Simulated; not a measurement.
# SiPH2+ (triplet): one geometry, many settings

What do other methods and options give for SiPH2+ (triplet) at this geometry, and how long do they take?

Program: an electronic-structure code, Gaussian basis. Level of theory: the settings change from run to run. These are calculated values, not measurements.

21 further runs of the same task are left out: 2 for a known fault of the program, 4 that didn't finish, 15 set aside as unsound or not needed.

### 1 The system

The geometry is a PBE0/def2-TZVP stationary point (not a proven minimum) of the parent state, kept for this charge and spin.

4 atoms, charge 1, spin multiplicity 3.

Atoms are counted from 1 here; the program's logs count them from 0.

Bond lengths: Si1–P2 2.059 Å, Si1–H3 1.485 Å, Si1–H4 1.485 Å. Angles: P2–Si1–H3 124.2°, P2–Si1–H4 124.2°, H3–Si1–H4 111.6°.

### 2 CCSD on ROHF/6-31G

Contents of in.yaml:

```yaml
crystal:
  periodic: [false, false, false]
  atoms:
    - {symbol: Si, position_ang: [0.000000, 0.000000, 1.016675]}
    - {symbol: P, position_ang: [0.000000, 0.000000, -1.042393]}
    - {symbol: H, position_ang: [0.000000, 1.227985, 1.851803]}
    - {symbol: H, position_ang: [0.000000, -1.227985, 1.851803]}
basis:
  gaussian: {orbitals: 6-31G}
total_charge: 1
magnetization: {spin_polarized: false, initial_magnetization: 2}
hamiltonian: {pseudopotentials: {relativity: none}}
correlation: {method: ccsd, electrons: valence}
output: {forces: true}
```

Run with:

```bash
$ dft run in.yaml --threads 1 --pin off --events-out ev --progress --plain --max-ram 2393MiB
```

Output:

```text
Functional definition: HF
  name "HF"
  cite "Fock, Z. Phys. 61, 126 (1930) doi:10.1007/BF01340294"
  parent pbe
  exchange = exact_x
  correlation = 0
344 factors; integrals over basis functions are off by at most 2.0e-4 eV
mean field evaluation 1: about -17153.0999 eV, gradient 7.6e0 eV
mean field evaluation 2: about -17153.1042 eV, gradient 7.6e0 eV
mean field evaluation 4: about -17153.6728 eV, gradient 1.4e0 eV
mean field evaluation 8: about -17153.6864 eV, gradient 3.7e-2 eV
mean field evaluation 16: about -17153.6785 eV, gradient 4.8e-1 eV
mean field evaluation 32: about -17152.8433 eV, gradient 2.1e0 eV
mean field evaluation 64: about -17151.9883 eV, gradient 7.7e-3 eV
mean field evaluation 96: about -17151.9883 eV, gradient 2.1e-4 eV
mean field evaluation 128: about -17145.1945 eV, gradient 2.3e0 eV
mean field evaluation 160: about -17145.4495 eV, gradient 2.0e1 eV
mean field evaluation 192: about -17148.9757 eV, gradient 1.7e0 eV
mean field -17153.68637670 eV, -630.3863471575 hartree, gradient 1.3e-6 eV, S^2 2.000000; 5 other end points of the search recorded, 0 dependent functions left out
mean field evaluation 224: about -17152.4637 eV, gradient 1.5e-1 eV
determinant -17153.68637670 eV, -630.3863471575 hartree, with singles and doubles -17156.26299582 eV, -630.4810361637 hartree
determinant -17151.98828445 eV, -630.3239434183 hartree, with singles and doubles -17155.19553913 eV, -630.4418078539 hartree
determinant -17150.74032129 eV, -630.2780816182 hartree, with singles and doubles -17153.42493046 eV, -630.3767391855 hartree
determinant -17150.56355150 eV, -630.2715854480 hartree, with singles and doubles -17153.29774529 eV, -630.3720652167 hartree
10 core orbitals not correlated: weight in the atoms' cores, before any rotation towards them, 1.000 or more for the frozen orbitals, at most 0.000 for the correlated occupied ones
reference -17153.68637670 eV, -630.3863471575 hartree; 6, 4 occupied and 14, 16 virtual orbitals, 344 factors
second order -1.89250586 eV of doubles, -0.03170262 eV of singles
cycle   1  -2.57655805 eV  change    6.1e-5 eV  update   4.1e-4
cycle   2  -2.57651518 eV  change    4.3e-5 eV  update   2.4e-4
cycle   3  -2.57651998 eV  change   -4.8e-6 eV  update   9.6e-5
cycle   4  -2.57654404 eV  change   -2.4e-5 eV  update   4.3e-5
cycle   5  -2.57657701 eV  change   -3.3e-5 eV  update   1.2e-5
cycle   6  -2.57658698 eV  change   -1.0e-5 eV  update   3.5e-6
cycle   7  -2.57658761 eV  change   -6.3e-7 eV  update   1.1e-6
cycle   8  -2.57658674 eV  change    8.7e-7 eV  update   3.3e-7
the calculation of the forces begins
Total energy: -17156.26296344 eV, -630.4810349738 hartree
Atom 0 at     0.000000     0.000000     1.016675 Å, force     0.000000     0.000000     4.908526 eV/Å
Atom 1 at     0.000000     0.000000    -1.042393 Å, force    -0.000000     0.000000    -5.055058 eV/Å
Atom 2 at     0.000000     1.227985     1.851803 Å, force     0.000000     0.411426     0.073266 eV/Å
Atom 3 at     0.000000    -1.227985     1.851803 Å, force     0.000000    -0.411426     0.073266 eV/Å
Dipole moment:    -0.000000    -0.000000     0.479275 e Å
```

Wall time 1.3 s (1 thread of Arm Neoverse V1, shared host).

From the report: correlation -2.5766 eV; T1 0.025; largest double amplitude 0.05.

### 3 MRCISD+Q(relaxed)(2,9)/6-31G

Changes to in.yaml since step 2:

```diff
@@ -11,4 +11,3 @@
 magnetization: {spin_polarized: false, initial_magnetization: 2}
-hamiltonian: {pseudopotentials: {relativity: none}}
-correlation: {method: ccsd, electrons: valence}
-output: {forces: true}
+correlation: {method: fic_mrcisd_q_relaxed, electrons: valence, active_space: {window: {electrons: 2, orbitals: 9}, states: [{multiplicity: 3, weights: [0.5, 1, 0.5]}], root: 2}}
+accuracy: high
```

Same command.

Output:

```text
Functional definition: HF
  name "HF"
  cite "Fock, Z. Phys. 61, 126 (1930) doi:10.1007/BF01340294"
  parent pbe
  exchange = exact_x
  correlation = 0
643 factors; integrals over basis functions are off by at most 3.8e-9 eV
mean field evaluation 1: about -17153.0989 eV, gradient 7.6e0 eV
mean field evaluation 2: about -17153.1043 eV, gradient 7.6e0 eV
mean field evaluation 4: about -17153.6730 eV, gradient 1.4e0 eV
mean field evaluation 8: about -17153.6865 eV, gradient 3.8e-2 eV
mean field evaluation 16: about -17145.8590 eV, gradient 5.3e0 eV
mean field evaluation 32: about -17153.6816 eV, gradient 3.0e-1 eV
mean field -17153.68652204 eV, -630.3863524986 hartree, gradient 1.6e-8 eV, S^2 2.000000; 3 other end points of the search recorded, 0 dependent functions left out
reference -17153.68652204 eV, -630.3863524986 hartree; 16, 14 occupied and 14, 16 virtual orbitals, 643 factors
state -17153.40981635 eV, -630.3761837522 hartree
state -17150.49598704 eV, -630.2691024999 hartree
state -17149.07986050 eV, -630.2170608094 hartree
contracted CI cycle   1: correlation 0.00000000 eV, 0.0000000000 hartree, residual 1.03e1 eV
contracted CI cycle   2: correlation -2.52967561 eV, -0.0929638638 hartree, residual 2.36e0 eV
contracted CI cycle   3: correlation -2.69338700 eV, -0.0989801468 hartree, residual 6.78e-1 eV
contracted CI cycle   4: correlation -2.70706918 eV, -0.0994829574 hartree, residual 1.99e-1 eV
contracted CI cycle   5: correlation -2.70837143 eV, -0.0995308143 hartree, residual 6.87e-2 eV
contracted CI cycle   6: correlation -2.70853170 eV, -0.0995367039 hartree, residual 2.61e-2 eV
contracted CI cycle   7: correlation -2.70855427 eV, -0.0995375334 hartree, residual 1.09e-2 eV
contracted CI cycle   8: correlation -2.70855841 eV, -0.0995376857 hartree, residual 4.39e-3 eV
contracted CI cycle   9: correlation -2.70855914 eV, -0.0995377124 hartree, residual 1.79e-3 eV
contracted CI cycle  10: correlation -2.70855925 eV, -0.0995377166 hartree, residual 6.71e-4 eV
contracted CI cycle  11: correlation -2.70855927 eV, -0.0995377171 hartree, residual 2.62e-4 eV
contracted CI cycle  12: correlation -2.70855927 eV, -0.0995377172 hartree, residual 9.57e-5 eV
contracted CI cycle  13: correlation -2.70855927 eV, -0.0995377172 hartree, residual 3.11e-5 eV
contracted CI cycle  14: correlation -2.70855927 eV, -0.0995377172 hartree, residual 9.44e-6 eV
contracted CI cycle  15: correlation -2.70855927 eV, -0.0995377172 hartree, residual 3.08e-6 eV
contracted CI cycle  16: correlation -2.70855927 eV, -0.0995377172 hartree, residual 1.09e-6 eV
state -17153.40981635 eV, -630.3761837522 hartree; corrected -17156.35177513 eV, -630.4842987431 hartree
contracted CI cycle   1: correlation 0.00000000 eV, 0.0000000000 hartree, residual 9.87e0 eV
contracted CI cycle   2: correlation -2.41174090 eV, -0.0886298432 hartree, residual 2.37e0 eV
contracted CI cycle   3: correlation -2.60244615 eV, -0.0956381319 hartree, residual 7.78e-1 eV
contracted CI cycle   4: correlation -2.62473502 eV, -0.0964572330 hartree, residual 3.27e-1 eV
contracted CI cycle   5: correlation -2.62948382 eV, -0.0966317481 hartree, residual 1.59e-1 eV
contracted CI cycle   6: correlation -2.63055243 eV, -0.0966710188 hartree, residual 7.38e-2 eV
contracted CI cycle   7: correlation -2.63075807 eV, -0.0966785759 hartree, residual 3.31e-2 eV
contracted CI cycle   8: correlation -2.63079814 eV, -0.0966800484 hartree, residual 1.37e-2 eV
contracted CI cycle   9: correlation -2.63080565 eV, -0.0966803244 hartree, residual 5.95e-3 eV
contracted CI cycle  10: correlation -2.63080709 eV, -0.0966803772 hartree, residual 2.71e-3 eV
contracted CI cycle  11: correlation -2.63080736 eV, -0.0966803871 hartree, residual 1.12e-3 eV
contracted CI cycle  12: correlation -2.63080740 eV, -0.0966803888 hartree, residual 4.21e-4 eV
contracted CI cycle  13: correlation -2.63080741 eV, -0.0966803890 hartree, residual 1.33e-4 eV
contracted CI cycle  14: correlation -2.63080741 eV, -0.0966803890 hartree, residual 4.04e-5 eV
contracted CI cycle  15: correlation -2.63080741 eV, -0.0966803890 hartree, residual 1.23e-5 eV
contracted CI cycle  16: correlation -2.63080741 eV, -0.0966803890 hartree, residual 3.62e-6 eV
contracted CI cycle  17: correlation -2.63080741 eV, -0.0966803890 hartree, residual 1.14e-6 eV
contracted CI cycle  18: correlation -2.63080741 eV, -0.0966803890 hartree, residual 3.68e-7 eV
state -17150.49598704 eV, -630.2691024999 hartree; corrected -17153.39459797 eV, -630.3756244871 hartree
contracted CI cycle   1: correlation 0.00000000 eV, 0.0000000000 hartree, residual 1.01e1 eV
contracted CI cycle   2: correlation -2.56958045 eV, -0.0944303398 hartree, residual 2.38e0 eV
contracted CI cycle   3: correlation -2.56191318 eV, -0.0941485728 hartree, residual 2.82e0 eV
contracted CI cycle   4: correlation -2.64831549 eV, -0.0973237992 hartree, residual 3.06e0 eV
contracted CI cycle   5: correlation -2.76313835 eV, -0.1015434614 hartree, residual 6.75e-1 eV
contracted CI cycle   6: correlation -2.76482975 eV, -0.1016056194 hartree, residual 1.04e0 eV
contracted CI cycle   7: correlation -2.76282513 eV, -0.1015319509 hartree, residual 8.24e-1 eV
contracted CI cycle   8: correlation -2.76715891 eV, -0.1016912142 hartree, residual 6.78e-1 eV
contracted CI cycle   9: correlation -2.76832494 eV, -0.1017340650 hartree, residual 3.51e-1 eV
contracted CI cycle  10: correlation -2.76831504 eV, -0.1017337013 hartree, residual 3.85e-1 eV
contracted CI cycle  11: correlation -2.76840280 eV, -0.1017369265 hartree, residual 4.82e-1 eV
contracted CI cycle  12: correlation -2.77020457 eV, -0.1018031402 hartree, residual 4.10e-1 eV
contracted CI cycle  13: correlation -2.77065932 eV, -0.1018198519 hartree, residual 2.40e-1 eV
contracted CI cycle  14: correlation -2.77046096 eV, -0.1018125623 hartree, residual 3.88e-1 eV
contracted CI cycle  15: correlation -2.77060990 eV, -0.1018180360 hartree, residual 5.02e-1 eV
contracted CI cycle  16: correlation -2.77219930 eV, -0.1018764453 hartree, residual 3.65e-1 eV
contracted CI cycle  17: correlation -2.77238191 eV, -0.1018831558 hartree, residual 1.96e-1 eV
contracted CI cycle  18: correlation -2.77228056 eV, -0.1018794316 hartree, residual 3.41e-1 eV
contracted CI cycle  19: correlation -2.77289063 eV, -0.1019018512 hartree, residual 4.65e-1 eV
contracted CI cycle  20: correlation -2.77349278 eV, -0.1019239797 hartree, residual 2.38e-1 eV
contracted CI cycle  21: correlation -2.77321921 eV, -0.1019139262 hartree, residual 3.17e-1 eV
contracted CI cycle  22: correlation -2.77343147 eV, -0.1019217266 hartree, residual 1.68e-1 eV
contracted CI cycle  23: correlation -2.77371243 eV, -0.1019320518 hartree, residual 1.65e-1 eV
contracted CI cycle  24: correlation -2.77373587 eV, -0.1019329131 hartree, residual 1.15e-1 eV
contracted CI cycle  25: correlation -2.77365276 eV, -0.1019298589 hartree, residual 7.28e-2 eV
contracted CI cycle  26: correlation -2.77370738 eV, -0.1019318663 hartree, residual 7.50e-2 eV
contracted CI cycle  27: correlation -2.77376619 eV, -0.1019340274 hartree, residual 6.74e-2 eV
contracted CI cycle  28: correlation -2.77376678 eV, -0.1019340489 hartree, residual 5.93e-2 eV
contracted CI cycle  29: correlation -2.77375374 eV, -0.1019335697 hartree, residual 3.14e-2 eV
contracted CI cycle  30: correlation -2.77376680 eV, -0.1019340497 hartree, residual 4.75e-2 eV
contracted CI cycle  31: correlation -2.77379213 eV, -0.1019349805 hartree, residual 4.47e-2 eV
contracted CI cycle  32: correlation -2.77380054 eV, -0.1019352896 hartree, residual 1.22e-1 eV
contracted CI cycle  33: correlation -2.77378541 eV, -0.1019347338 hartree, residual 2.19e-2 eV
contracted CI cycle  34: correlation -2.77380054 eV, -0.1019352896 hartree, residual 4.88e-2 eV
contracted CI cycle  35: correlation -2.77380820 eV, -0.1019355711 hartree, residual 3.69e-2 eV
contracted CI cycle  36: correlation -2.77379546 eV, -0.1019351029 hartree, residual 3.07e-2 eV
contracted CI cycle  37: correlation -2.77380143 eV, -0.1019353225 hartree, residual 1.58e-2 eV
contracted CI cycle  38: correlation -2.77380818 eV, -0.1019355706 hartree, residual 2.51e-2 eV
contracted CI cycle  39: correlation -2.77380824 eV, -0.1019355726 hartree, residual 2.29e-2 eV
contracted CI cycle  40: correlation -2.77380432 eV, -0.1019354286 hartree, residual 1.19e-2 eV
contracted CI cycle  41: correlation -2.77380582 eV, -0.1019354838 hartree, residual 9.21e-3 eV
contracted CI cycle  42: correlation -2.77380719 eV, -0.1019355342 hartree, residual 1.28e-2 eV
contracted CI cycle  43: correlation -2.77380734 eV, -0.1019355397 hartree, residual 1.93e-2 eV
contracted CI cycle  44: correlation -2.77380635 eV, -0.1019355034 hartree, residual 4.23e-3 eV
contracted CI cycle  45: correlation -2.77380668 eV, -0.1019355154 hartree, residual 7.87e-3 eV
contracted CI cycle  46: correlation -2.77380723 eV, -0.1019355357 hartree, residual 1.24e-2 eV
contracted CI cycle  47: correlation -2.77380656 eV, -0.1019355109 hartree, residual 1.02e-2 eV
contracted CI cycle  48: correlation -2.77380679 eV, -0.1019355195 hartree, residual 2.55e-3 eV
contracted CI cycle  49: correlation -2.77380741 eV, -0.1019355421 hartree, residual 2.07e-2 eV
contracted CI cycle  50: correlation -2.77380761 eV, -0.1019355496 hartree, residual 2.17e-2 eV
contracted CI cycle  51: correlation -2.77380691 eV, -0.1019355238 hartree, residual 2.64e-3 eV
contracted CI cycle  52: correlation -2.77380699 eV, -0.1019355266 hartree, residual 2.24e-3 eV
contracted CI cycle  53: correlation -2.77380722 eV, -0.1019355351 hartree, residual 7.63e-3 eV
contracted CI cycle  54: correlation -2.77380724 eV, -0.1019355361 hartree, residual 1.04e-2 eV
contracted CI cycle  55: correlation -2.77380703 eV, -0.1019355280 hartree, residual 1.18e-3 eV
contracted CI cycle  56: correlation -2.77380705 eV, -0.1019355290 hartree, residual 1.54e-3 eV
contracted CI cycle  57: correlation -2.77380711 eV, -0.1019355312 hartree, residual 3.44e-3 eV
contracted CI cycle  58: correlation -2.77380701 eV, -0.1019355273 hartree, residual 6.58e-3 eV
contracted CI cycle  59: correlation -2.77380706 eV, -0.1019355293 hartree, residual 5.79e-4 eV
contracted CI cycle  60: correlation -2.77380708 eV, -0.1019355301 hartree, residual 3.75e-3 eV
contracted CI cycle  61: correlation -2.77380683 eV, -0.1019355210 hartree, residual 2.70e-2 eV
contracted CI cycle  62: correlation -2.77380707 eV, -0.1019355295 hartree, residual 7.39e-4 eV
contracted CI cycle  63: correlation -2.77380707 eV, -0.1019355296 hartree, residual 3.77e-4 eV
contracted CI cycle  64: correlation -2.77380706 eV, -0.1019355292 hartree, residual 2.33e-3 eV
contracted CI cycle  65: correlation -2.77380706 eV, -0.1019355293 hartree, residual 2.49e-3 eV
contracted CI cycle  66: correlation -2.77380707 eV, -0.1019355297 hartree, residual 4.06e-4 eV
contracted CI cycle  67: correlation -2.77380707 eV, -0.1019355298 hartree, residual 3.52e-4 eV
contracted CI cycle  68: correlation -2.77380698 eV, -0.1019355263 hartree, residual 2.37e-2 eV
contracted CI cycle  69: correlation -2.77380707 eV, -0.1019355296 hartree, residual 2.14e-3 eV
contracted CI cycle  70: correlation -2.77380707 eV, -0.1019355298 hartree, residual 1.99e-4 eV
contracted CI cycle  71: correlation -2.77380707 eV, -0.1019355298 hartree, residual 4.20e-4 eV
contracted CI cycle  72: correlation -2.77380707 eV, -0.1019355297 hartree, residual 2.76e-3 eV
contracted CI cycle  73: correlation -2.77380707 eV, -0.1019355298 hartree, residual 2.73e-4 eV
contracted CI cycle  74: correlation -2.77380707 eV, -0.1019355298 hartree, residual 8.50e-5 eV
contracted CI cycle  75: correlation -2.77380707 eV, -0.1019355298 hartree, residual 1.85e-4 eV
contracted CI cycle  76: correlation -2.77380707 eV, -0.1019355298 hartree, residual 2.14e-4 eV
contracted CI cycle  77: correlation -2.77380707 eV, -0.1019355298 hartree, residual 7.08e-5 eV
contracted CI cycle  78: correlation -2.77380707 eV, -0.1019355298 hartree, residual 3.81e-5 eV
contracted CI cycle  79: correlation -2.77380707 eV, -0.1019355298 hartree, residual 7.02e-5 eV
contracted CI cycle  80: correlation -2.77380707 eV, -0.1019355298 hartree, residual 8.35e-5 eV
contracted CI cycle  81: correlation -2.77380707 eV, -0.1019355298 hartree, residual 3.19e-5 eV
contracted CI cycle  82: correlation -2.77380707 eV, -0.1019355298 hartree, residual 4.90e-5 eV
contracted CI cycle  83: correlation -2.77380707 eV, -0.1019355298 hartree, residual 5.14e-5 eV
contracted CI cycle  84: correlation -2.77380707 eV, -0.1019355298 hartree, residual 4.77e-5 eV
contracted CI cycle  85: correlation -2.77380707 eV, -0.1019355298 hartree, residual 1.76e-5 eV
contracted CI cycle  86: correlation -2.77380707 eV, -0.1019355298 hartree, residual 3.56e-5 eV
contracted CI cycle  87: correlation -2.77380707 eV, -0.1019355298 hartree, residual 3.28e-5 eV
contracted CI cycle  88: correlation -2.77380707 eV, -0.1019355299 hartree, residual 1.87e-5 eV
contracted CI cycle  89: correlation -2.77380707 eV, -0.1019355299 hartree, residual 1.16e-5 eV
contracted CI cycle  90: correlation -2.77380707 eV, -0.1019355299 hartree, residual 1.13e-5 eV
contracted CI cycle  91: correlation -2.77380707 eV, -0.1019355299 hartree, residual 1.59e-5 eV
contracted CI cycle  92: correlation -2.77380707 eV, -0.1019355299 hartree, residual 9.33e-6 eV
contracted CI cycle  93: correlation -2.77380707 eV, -0.1019355299 hartree, residual 6.62e-6 eV
contracted CI cycle  94: correlation -2.77380707 eV, -0.1019355299 hartree, residual 8.39e-6 eV
contracted CI cycle  95: correlation -2.77380707 eV, -0.1019355299 hartree, residual 1.08e-5 eV
contracted CI cycle  96: correlation -2.77380707 eV, -0.1019355299 hartree, residual 5.96e-6 eV
contracted CI cycle  97: correlation -2.77380707 eV, -0.1019355299 hartree, residual 1.20e-5 eV
contracted CI cycle  98: correlation -2.77380707 eV, -0.1019355299 hartree, residual 7.65e-6 eV
contracted CI cycle  99: correlation -2.77380707 eV, -0.1019355299 hartree, residual 7.28e-6 eV
contracted CI cycle 100: correlation -2.77380707 eV, -0.1019355299 hartree, residual 4.20e-6 eV
contracted CI cycle 101: correlation -2.77380707 eV, -0.1019355299 hartree, residual 3.01e-6 eV
contracted CI cycle 102: correlation -2.77380707 eV, -0.1019355299 hartree, residual 4.84e-6 eV
contracted CI cycle 103: correlation -2.77380707 eV, -0.1019355299 hartree, residual 2.89e-6 eV
contracted CI cycle 104: correlation -2.77380707 eV, -0.1019355299 hartree, residual 3.66e-6 eV
contracted CI cycle 105: correlation -2.77380707 eV, -0.1019355299 hartree, residual 1.52e-6 eV
state -17149.07986050 eV, -630.2170608094 hartree; corrected -17152.14846454 eV, -630.3298299279 hartree
WARN: 2 active orbitals are nearly empty or full. The corrections depend on them more than the energy does, and are more stable in an active space without them
Total energy: -17152.14846454 eV, -630.3298299279 hartree
```

It took 22 s on 1 thread of Arm Neoverse V1, shared host; peak memory 0.32 GiB.

From the report: 24 determinants; active occupations (of the averaged states) 0.75, 0.75, 0.49, 0.01, 0.00, 0.00, 0.00, 0.00, 0.00. The report marks this result as in doubt.

[end of part 1 of 2]
